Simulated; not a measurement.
# C4H5F: one molecule under many settings

Aim: run C4H5F under a spread of inputs, and see what each costs and gives.

Computed with an electronic-structure code, Gaussian basis. Level: the settings change from run to run.

### Step 1. The molecule

The geometry comes from an earlier relaxation with PBE0-D4 in a triple-zeta def2 set; it is a stationary point, not always the lowest conformer.

10 atoms, charge 0, spin multiplicity 1.

Atoms are counted from 1 here; the program's logs count them from 0.

Bond lengths: F1–C2 1.377 Å, C2–C3 1.461 Å, C2–H6 1.097 Å, C2–H7 1.097 Å, C3–C4 1.288 Å, C3–C5 1.498 Å, C4–C5 1.497 Å, C4–H8 1.076 Å, C5–H9 1.091 Å, C5–H10 1.091 Å. Angles: F1–C2–C3 111.9°, F1–C2–H6 108.3°, F1–C2–H7 108.3°, C3–C2–H6 110.1°, C3–C2–H7 110.1°, H6–C2–H7 107.9°, C2–C3–C4 152.5°, C2–C3–C5 143.0°, C4–C3–C5 64.5°, C3–C4–C5 64.6°, C3–C4–H8 149.4°, C5–C4–H8 146.0°, C3–C5–C4 50.9°, C3–C5–H9 119.4°, C3–C5–H10 119.4°, C4–C5–H9 119.8°, C4–C5–H10 119.8°, H9–C5–H10 113.6°.

### Step 2. wB97M-V/cc-pVTZ-DK

Options: charge +1, multiplicity 2.

Input file in.yaml:

```yaml
crystal:
  periodic: [false, false, false]
  atoms:
    - {symbol: F, position_ang: [-1.973836, -0.357416, -1.346975]}
    - {symbol: C, position_ang: [-0.973817, 0.501079, -0.946501]}
    - {symbol: C, position_ang: [-0.060393, -0.131784, 0.001639]}
    - {symbol: C, position_ang: [0.339182, -1.130219, 0.709590]}
    - {symbol: C, position_ang: [1.166940, 0.111287, 0.825872]}
    - {symbol: H, position_ang: [-1.438459, 1.383752, -0.491068]}
    - {symbol: H, position_ang: [-0.424327, 0.830081, -1.836614]}
    - {symbol: H, position_ang: [0.211015, -2.149289, 1.028697]}
    - {symbol: H, position_ang: [1.096318, 0.728796, 1.723037]}
    - {symbol: H, position_ang: [2.140477, 0.162515, 0.335124]}
basis:
  gaussian: {orbitals: cc-pVTZ-DK}
total_charge: 1
magnetization: {spin_polarized: true, initial_magnetization: 1}
hamiltonian: {xc: {name: wB97M-V}}
output: {forces: true}
```

On the command line:

```
> dft run in.yaml --threads 2 --pin off --events-out ev --progress --plain --max-ram 4352MiB
```

Log:

```text
Functional definition: wB97M-V
  name "wB97M-V"
  cite "Mardirossian & Head-Gordon, J. Chem. Phys. 144, 214110 (2016) doi:10.1063/1.4952647"
  cite "Becke, J. Chem. Phys. 107, 8554 (1997) doi:10.1063/1.475007"
  cite "Vydrov & Van Voorhis, J. Chem. Phys. 133, 244103 (2010) doi:10.1063/1.3521275"
  # Of w^i u^j: cxij and so on, Table III.
  parameter omega = 0.3/bohr
  parameter cx = 0.15
  parameter cx01 = 1.007
  parameter cx10 = 0.259
  parameter css00 = 0.443
  parameter css04 = -1.437
  parameter css10 = -4.535
  parameter css20 = -3.390
  parameter css43 = 4.278
  parameter cos00 = 1.000
  parameter cos10 = 1.358
  parameter cos20 = 2.924
  parameter cos21 = -8.812
  parameter cos60 = -1.390
  parameter cos61 = 9.142
  parameter b = 6.0
  parameter c = 0.01
  gx(w, u) = 1 - cx + cx01*u + cx10*w
  gss(w, u) = css00 + css04*u^4 + css10*w + css20*w^2 + css43*w^4*u^3
  gos(w, u) = cos00 + cos10*w + (cos20 + cos21*u)*w^2 + (cos60 + cos61*u)*w^6
  exchange = spin_sum(e_x_unif_sr(omega)*gx(b97_w, b97_u_x)) + cx*exact_x_sr(omega) + exact_x_lr(omega)
  correlation = spin_sum(e_c_pw_mod_same_spin*gss(b97_w, b97_u_same))
      + integral(e_c_pw_mod_opposite_spin*gos(b97_w_opposite, b97_u_opposite)) + vv10(b, c)
1106 factors; their error is unknown
288 factors; integrals over basis functions are off by at most 9.1e-6 eV
mean field evaluation 1: about -6932.1529 eV, gradient 4.0e1 eV
mean field evaluation 2: about -6934.4742 eV, gradient 3.5e1 eV
mean field evaluation 4: about -6937.8840 eV, gradient 1.4e0 eV
mean field evaluation 8: about -6937.9058 eV, gradient 9.9e-2 eV
mean field evaluation 16: about -6937.8853 eV, gradient 1.3e-3 eV
mean field -6937.88525069 eV, -254.9625802955 hartree, gradient 9.2e-6 eV, S^2 0.752624; 2 other end points of the search recorded, 0 dependent functions left out
the calculation of the forces begins
reference -6937.88529058 eV, -254.9625817611 hartree; 19, 18 occupied and 201, 202 virtual orbitals, 1106 factors
Total energy: -6937.88529058 eV, -254.9625817611 hartree
Relativity: scalar
Atom 0 at    -1.973836    -0.357416    -1.346975 Å, force     0.531734     0.260246     0.292789 eV/Å
Atom 1 at    -0.973817     0.501079    -0.946501 Å, force    -0.804549    -0.867218    -0.246125 eV/Å
Atom 2 at    -0.060393    -0.131784     0.001639 Å, force    -0.614695     4.352738    -2.245521 eV/Å
Atom 3 at     0.339182    -1.130219     0.709590 Å, force     2.222334    -2.519453     2.703230 eV/Å
Atom 4 at     1.166940     0.111287     0.825872 Å, force    -1.871862    -1.401610    -0.837720 eV/Å
Atom 5 at    -1.438459     1.383752    -0.491068 Å, force     0.204579     0.112172     0.107168 eV/Å
Atom 6 at    -0.424327     0.830081    -1.836614 Å, force     0.204401     0.113226     0.107565 eV/Å
Atom 7 at     0.211015    -2.149289     1.028697 Å, force    -0.062870    -0.108436    -0.002326 eV/Å
Atom 8 at     1.096318     0.728796     1.723037 Å, force     0.001420     0.079392     0.186343 eV/Å
Atom 9 at     2.140477     0.162515     0.335124 Å, force     0.189508    -0.021057    -0.065402 eV/Å
Dipole moment:     0.803054     0.116128     0.556355 e Å
```

Run time: 31 s. Hardware: 2 threads of Arm Neoverse V2, shared host; peak memory 0.83 GiB.

Largest force 4.936 eV/Å, ⟨S²⟩ 0.753.

### Step 3. r2SCAN50/ANO-RCC-VTZP

Set apart from the defaults: D3(BJ) with three-body dispersion.

in.yaml, as its differences from that of step 2:

```diff
@@ -14,6 +14,3 @@
 basis:
-  gaussian: {orbitals: cc-pVTZ-DK}
-total_charge: 1
-magnetization: {spin_polarized: true, initial_magnetization: 1}
-hamiltonian: {xc: {name: wB97M-V}}
-output: {forces: true}
+  gaussian: {orbitals: ANO-RCC-VTZP}
+hamiltonian: {xc: {name: r2SCAN50}, dispersion: d3bjatm}
```

Same command.

Log:

```text
Functional definition: r2SCAN50
  name "r2SCAN50"
  cite "Bursch, Neugebauer, Ehlert & Grimme, J. Chem. Phys. 156, 134105 (2022) doi:10.1063/5.0086040"
  cite "Furness, Kaplan, Ning, Perdew & Sun, J. Phys. Chem. Lett. 11, 8208 (2020) doi:10.1021/acs.jpclett.0c02405"
  cite "Furness, Kaplan, Ning, Perdew & Sun, J. Phys. Chem. Lett. 11, 9248 (2020) doi:10.1021/acs.jpclett.0c03077"
  parent r2scan
  parameter a = 0.5
  parameter k0 = 0.174
  parameter k1 = 0.065
  parameter a1 = 4.9479
  exchange = (1 - a)*r2scan_x(k0 = k0, k1 = k1, a1 = a1) + a*exact_x
  correlation = r2scan_c
1561 factors; their error is unknown
mean field evaluation 1: about -6941.5668 eV, gradient 4.1e1 eV
mean field evaluation 2: about -6943.1591 eV, gradient 3.2e1 eV
mean field evaluation 4: about -6945.3348 eV, gradient 1.6e0 eV
mean field evaluation 8: about -6945.3423 eV, gradient 2.3e-2 eV
mean field evaluation 16: about -6945.3571 eV, gradient 1.2e-4 eV
mean field -6945.35712537 eV, -255.2371666251 hartree, gradient 3.0e-5 eV, S^2 0.000000; 0 other end points of the search recorded, 0 dependent functions left out
reference -6945.35713756 eV, -255.2371670733 hartree; 19, 19 occupied and 201, 201 virtual orbitals, 1561 factors
Total energy: -6945.41402851 eV, -255.2392577772 hartree
Relativity: scalar
```

Wall time 9 s (2 threads of Arm Neoverse V2, shared host); peak memory 0.48 GiB.

### Step 4. BHLYP/6-31++G**

Options: charge -1, multiplicity 2, coordinates scaled by 1.05, D3(BJ) with three-body dispersion.

Input file in.yaml:

```yaml
crystal:
  periodic: [false, false, false]
  atoms:
    - {symbol: F, position_ang: [-2.072527, -0.375287, -1.414323]}
    - {symbol: C, position_ang: [-1.022508, 0.526133, -0.993826]}
    - {symbol: C, position_ang: [-0.063413, -0.138373, 0.001721]}
    - {symbol: C, position_ang: [0.356141, -1.186730, 0.745070]}
    - {symbol: C, position_ang: [1.225287, 0.116851, 0.867165]}
    - {symbol: H, position_ang: [-1.510382, 1.452940, -0.515622]}
    - {symbol: H, position_ang: [-0.445544, 0.871585, -1.928444]}
    - {symbol: H, position_ang: [0.221566, -2.256754, 1.080132]}
    - {symbol: H, position_ang: [1.151134, 0.765235, 1.809189]}
    - {symbol: H, position_ang: [2.247501, 0.170641, 0.351880]}
basis:
  gaussian: {orbitals: "6-31++G**"}
total_charge: -1
magnetization: {spin_polarized: true, initial_magnetization: 1}
hamiltonian: {xc: {name: BHLYP}, dispersion: d3bjatm}
```

Launched as before.

Log:

```text
Functional definition: BHLYP
  name "BHLYP"
  cite "Becke, J. Chem. Phys. 98, 1372 (1993) doi:10.1063/1.464304"
  cite "Becke, Phys. Rev. A 38, 3098 (1988) doi:10.1103/PhysRevA.38.3098"
  cite "Lee, Yang & Parr, Phys. Rev. B 37, 785 (1988) doi:10.1103/PhysRevB.37.785"
  parameter a = 0.5
  exchange = (1 - a)*b88_x + a*exact_x
  correlation = lyp_c
1321 factors; their error is unknown
mean field evaluation 1: about -6932.9915 eV, gradient 3.0e1 eV
mean field evaluation 2: about -6926.6981 eV, gradient 4.5e1 eV
mean field evaluation 4: about -6937.9839 eV, gradient 3.7e0 eV
mean field evaluation 8: about -6938.2041 eV, gradient 1.2e0 eV
mean field evaluation 16: about -6938.3015 eV, gradient 7.0e-1 eV
mean field evaluation 32: about -6938.2745 eV, gradient 3.2e0 eV
mean field -6938.71537075 eV, -254.9930866449 hartree, gradient 6.7e-6 eV, S^2 0.750120; 7 other end points of the search recorded, 0 dependent functions left out
reference -6938.71553071 eV, -254.9930925234 hartree; 20, 19 occupied and 105, 106 virtual orbitals, 1321 factors
Total energy: -6938.92374247 eV, -255.0007441644 hartree
```

It took 13 s on 2 threads of Arm Neoverse V2, shared host; peak memory 0.5 GiB.

⟨S²⟩ 0.750.

### Step 5. CCSD(T)/def2-mTZVPP

Set apart from the defaults: high accuracy.

Input file in.yaml:

```yaml
crystal:
  periodic: [false, false, false]
  atoms:
    - {symbol: F, position_ang: [-1.973836, -0.357416, -1.346975]}
    - {symbol: C, position_ang: [-0.973817, 0.501079, -0.946501]}
    - {symbol: C, position_ang: [-0.060393, -0.131784, 0.001639]}
    - {symbol: C, position_ang: [0.339182, -1.130219, 0.709590]}
    - {symbol: C, position_ang: [1.166940, 0.111287, 0.825872]}
    - {symbol: H, position_ang: [-1.438459, 1.383752, -0.491068]}
    - {symbol: H, position_ang: [-0.424327, 0.830081, -1.836614]}
    - {symbol: H, position_ang: [0.211015, -2.149289, 1.028697]}
    - {symbol: H, position_ang: [1.096318, 0.728796, 1.723037]}
    - {symbol: H, position_ang: [2.140477, 0.162515, 0.335124]}
basis:
  gaussian: {orbitals: def2-mTZVPP}
hamiltonian: {xc: {name: HF}}
correlation: {method: ccsd_t}
accuracy: high
```

The command is unchanged.

Log:

```text
Functional definition: HF
  name "HF"
  cite "Fock, Z. Phys. 61, 126 (1930) doi:10.1007/BF01340294"
  parent pbe
  exchange = exact_x
  correlation = 0
2725 factors; integrals over basis functions are off by at most 6.4e-9 eV
mean field evaluation 1: about -6903.1820 eV, gradient 3.5e1 eV
mean field evaluation 2: about -6903.3553 eV, gradient 3.5e1 eV
mean field evaluation 4: about -6906.3003 eV, gradient 3.9e0 eV
mean field evaluation 8: about -6906.3427 eV, gradient 2.5e-4 eV
mean field evaluation 16: about -6903.1821 eV, gradient 3.5e1 eV
mean field -6906.34272641 eV, -253.8034139082 hartree, gradient 2.5e-8 eV, S^2 0.000000; 0 other end points of the search recorded, 0 dependent functions left out
5 core orbitals not correlated: weight in the atoms' cores, before any rotation towards them, 1.000 or more for the frozen orbitals, at most 0.000 for the correlated occupied ones
reference -6906.34272641 eV, -253.8034139082 hartree; 14, 14 occupied and 106, 106 virtual orbitals, 2725 factors
second order -20.94866340 eV of doubles, -0.00000000 eV of singles
cycle   1  -21.14502944 eV  change   -2.0e-1 eV  update   1.0e-1
cycle   2  -21.69915632 eV  change   -5.5e-1 eV  update   3.0e-2
cycle   3  -21.82452286 eV  change   -1.3e-1 eV  update   1.4e-2
cycle   4  -21.82088833 eV  change    3.6e-3 eV  update   3.6e-3
cycle   5  -21.82270530 eV  change   -1.8e-3 eV  update   1.4e-3
cycle   6  -21.82340238 eV  change   -7.0e-4 eV  update   3.7e-4
cycle   7  -21.82320049 eV  change    2.0e-4 eV  update   1.2e-4
cycle   8  -21.82315644 eV  change    4.4e-5 eV  update   3.6e-5
cycle   9  -21.82317024 eV  change   -1.4e-5 eV  update   1.4e-5
cycle  10  -21.82317078 eV  change   -5.3e-7 eV  update   5.3e-6
cycle  11  -21.82316657 eV  change    4.2e-6 eV  update   2.2e-6
cycle  12  -21.82316840 eV  change   -1.8e-6 eV  update   8.6e-7
cycle  13  -21.82316885 eV  change   -4.5e-7 eV  update   2.9e-7
cycle  14  -21.82316918 eV  change   -3.3e-7 eV  update   1.1e-7
cycle  15  -21.82316928 eV  change   -1.0e-7 eV  update   4.4e-8
cycle  16  -21.82316930 eV  change   -2.5e-8 eV  update   2.8e-8
cycle  17  -21.82316992 eV  change   -6.1e-7 eV  update   1.4e-7
cycle  18  -21.82316995 eV  change   -3.5e-8 eV  update   3.1e-8
cycle  19  -21.82316999 eV  change   -3.3e-8 eV  update   9.4e-9
cycle  20  -21.82316999 eV  change   -3.5e-9 eV  update   3.3e-9
cycle  21  -21.82316999 eV  change  -6.3e-10 eV  update  9.8e-10
perturbative correction -0.83014425 eV, -0.0305072384 hartree
Total energy: -6928.99604065 eV, -254.6359078515 hartree
```

Wall time 46 s (2 threads of Arm Neoverse V2, shared host); peak memory 1.5 GiB.

T1 0.011.

### Step 6. wB97X-V/def2-mTZVPP

This run has coordinates scaled by 1.12.

Input file in.yaml:

```yaml
crystal:
  periodic: [false, false, false]
  atoms:
    - {symbol: F, position_ang: [-2.210696, -0.400306, -1.508612]}
    - {symbol: C, position_ang: [-1.090675, 0.561209, -1.060082]}
    - {symbol: C, position_ang: [-0.067640, -0.147598, 0.001835]}
    - {symbol: C, position_ang: [0.379884, -1.265845, 0.794741]}
    - {symbol: C, position_ang: [1.306972, 0.124641, 0.924976]}
    - {symbol: H, position_ang: [-1.611074, 1.549803, -0.549996]}
    - {symbol: H, position_ang: [-0.475246, 0.929690, -2.057007]}
    - {symbol: H, position_ang: [0.236337, -2.407204, 1.152141]}
    - {symbol: H, position_ang: [1.227876, 0.816251, 1.929801]}
    - {symbol: H, position_ang: [2.397334, 0.182017, 0.375338]}
basis:
  gaussian: {orbitals: def2-mTZVPP}
hamiltonian: {xc: {name: wB97X-V}}
output: {forces: true}
```

The command is unchanged.

Log:

```text
Functional definition: wB97X-V
  name "wB97X-V"
  cite "Mardirossian & Head-Gordon, Phys. Chem. Chem. Phys. 16, 9904 (2014) doi:10.1039/C3CP54374A"
  cite "Becke, J. Chem. Phys. 107, 8554 (1997) doi:10.1063/1.475007"
  cite "Vydrov & Van Voorhis, J. Chem. Phys. 133, 244103 (2010) doi:10.1063/1.3521275"
  parameter omega = 0.3/bohr
  parameter cx = 0.167
  parameter cx1 = 0.603
  parameter cx2 = 1.194
  parameter css0 = 0.556
  parameter css1 = -0.257
  parameter cos0 = 1.219
  parameter cos1 = -1.850
  parameter b = 6.0
  parameter c = 0.01
  exchange = spin_sum(e_x_unif_sr(omega)*poly(b97_u_x, 1 - cx, cx1, cx2)) + cx*exact_x_sr(omega) + exact_x_lr(omega)
  correlation = spin_sum(e_c_pw_same_spin*poly(b97_u_same, css0, css1))
      + integral(e_c_pw_opposite_spin*poly(b97_u_opposite, cos0, cos1)) + vv10(b, c)
1149 factors; integrals over basis functions are off by at most 1.2e-3 eV
263 factors; integrals over basis functions are off by at most 8.7e-6 eV
mean field evaluation 1: about -6937.9225 eV, gradient 3.5e1 eV
mean field evaluation 2: about -6938.5263 eV, gradient 3.7e1 eV
mean field evaluation 4: about -6940.6238 eV, gradient 2.1e0 eV
mean field evaluation 8: about -6940.7581 eV, gradient 1.6e-1 eV
mean field evaluation 16: about -6940.7581 eV, gradient 2.7e-4 eV
mean field -6940.75813546 eV, -255.0681568633 hartree, gradient 6.3e-5 eV, S^2 0.000000; 0 other end points of the search recorded, 0 dependent functions left out
the calculation of the forces begins
reference -6940.75813387 eV, -255.0681568049 hartree; 19, 19 occupied and 106, 106 virtual orbitals, 1149 factors
Total energy: -6940.75813387 eV, -255.0681568049 hartree
Atom 0 at    -2.210696    -0.400306    -1.508612 Å, force     3.007059     2.455247     1.256100 eV/Å
Atom 1 at    -1.090675     0.561209    -1.060082 Å, force     0.046421     0.172303    -0.038281 eV/Å
Atom 2 at    -0.067640    -0.147598     0.001835 Å, force     2.189682    -3.443241     3.044875 eV/Å
Atom 3 at     0.379884    -1.265845     0.794741 Å, force    -0.844881     4.783551    -2.587379 eV/Å
Atom 4 at     1.306972     0.124641     0.924976 Å, force    -1.357273    -0.899083    -0.654449 eV/Å
Atom 5 at    -1.611074     1.549803    -0.549996 Å, force     1.193046    -2.854176    -1.280400 eV/Å
Atom 6 at    -0.475246     0.929690    -2.057007 Å, force    -1.717823    -1.264546     2.580108 eV/Å
Atom 7 at     0.236337    -2.407204     1.152141 Å, force     0.364111     3.187529    -1.025772 eV/Å
Atom 8 at     1.227876     0.816251     1.929801 Å, force     0.084810    -1.895777    -2.674947 eV/Å
Atom 9 at     2.397334     0.182017     0.375338 Å, force    -2.965151    -0.241807     1.380144 eV/Å
Dipole moment:     0.310404     0.259467     0.126473 e Å
```

Wall time 7 s (2 threads of Arm Neoverse V2, shared host).

Largest force 5.504 eV/Å, dipole 2.04 D.

### Step 7. PBE-QIDH/def2-TZVPP

Options: finite nuclei, relativity set to none.

Input file in.yaml:

```yaml
crystal:
  periodic: [false, false, false]
  atoms:
    - {symbol: F, position_ang: [-1.973836, -0.357416, -1.346975]}
    - {symbol: C, position_ang: [-0.973817, 0.501079, -0.946501]}
    - {symbol: C, position_ang: [-0.060393, -0.131784, 0.001639]}
    - {symbol: C, position_ang: [0.339182, -1.130219, 0.709590]}
    - {symbol: C, position_ang: [1.166940, 0.111287, 0.825872]}
    - {symbol: H, position_ang: [-1.438459, 1.383752, -0.491068]}
    - {symbol: H, position_ang: [-0.424327, 0.830081, -1.836614]}
    - {symbol: H, position_ang: [0.211015, -2.149289, 1.028697]}
    - {symbol: H, position_ang: [1.096318, 0.728796, 1.723037]}
    - {symbol: H, position_ang: [2.140477, 0.162515, 0.335124]}
basis:
  gaussian: {orbitals: def2-TZVPP, nuclear_model: gaussian}
hamiltonian: {xc: {name: PBE-QIDH}, pseudopotentials: {relativity: none}}
output: {forces: true}
```

Same command.

Log:

```text
Functional definition: PBE-QIDH
  name "PBE-QIDH"
  cite "Brémond, Sancho-García, Pérez-Jiménez & Adamo, J. Chem. Phys. 141, 031101 (2014) doi:10.1063/1.4890314"
  cite "Perdew, Burke & Ernzerhof, Phys. Rev. Lett. 77, 3865 (1996) doi:10.1103/PhysRevLett.77.3865"
  parameter a = 3^(-1/3)
  parameter c = 1/3
  exchange = (1 - a)*pbe_x + a*exact_x
  correlation = (1 - c)*pbe_c + c*(mp2_os + mp2_ss)
1353 factors; integrals over basis functions are off by at most 9.7e-4 eV
mean field evaluation 1: about -6924.9836 eV, gradient 3.8e1 eV
mean field evaluation 2: about -6925.1743 eV, gradient 3.8e1 eV
mean field evaluation 4: about -6928.4501 eV, gradient 3.2e0 eV
mean field evaluation 8: about -6928.4787 eV, gradient 1.0e-1 eV
mean field evaluation 16: about -6928.4787 eV, gradient 1.0e-4 eV
mean field -6928.47874131 eV, -254.6168974515 hartree, gradient 2.9e-6 eV, S^2 0.000000; 0 other end points of the search recorded, 0 dependent functions left out
5 core orbitals not correlated: weight in the atoms' cores, before any rotation towards them, 1.000 or more for the frozen orbitals, at most 0.000 for the correlated occupied ones
reference -6928.47875258 eV, -254.6168978659 hartree; 14, 14 occupied and 206, 206 virtual orbitals, 1353 factors
second order -27.27656788 eV of doubles, -0.00000000 eV of singles
the calculation of the forces begins
Total energy: -6937.57094188 eV, -254.9510296595 hartree
Atom 0 at    -1.973836    -0.357416    -1.346975 Å, force     0.240980     0.177202     0.108498 eV/Å
Atom 1 at    -0.973817     0.501079    -0.946501 Å, force    -0.155846     0.132231    -0.170905 eV/Å
Atom 2 at    -0.060393    -0.131784     0.001639 Å, force     0.034788    -0.027695     0.033488 eV/Å
Atom 3 at     0.339182    -1.130219     0.709590 Å, force    -0.010704    -0.098597     0.034365 eV/Å
Atom 4 at     1.166940     0.111287     0.825872 Å, force     0.107409     0.098985     0.040670 eV/Å
Atom 5 at    -1.438459     1.383752    -0.491068 Å, force     0.089970    -0.210451    -0.091586 eV/Å
Atom 6 at    -0.424327     0.830081    -1.836614 Å, force    -0.124125    -0.092989     0.191497 eV/Å
Atom 7 at     0.211015    -2.149289     1.028697 Å, force     0.027495     0.183099    -0.054078 eV/Å
Atom 8 at     1.096318     0.728796     1.723037 Å, force    -0.006371    -0.134231    -0.177486 eV/Å
Atom 9 at     2.140477     0.162515     0.335124 Å, force    -0.203596    -0.027555     0.085537 eV/Å
Dipole moment:     0.186178     0.182604     0.064644 e Å
```

Wall time 17 s (2 threads of Arm Neoverse V2, shared host); peak memory 0.72 GiB.

Largest force 0.318 eV/Å, dipole 1.29 D.

(Part 1 of 2 ends here.)
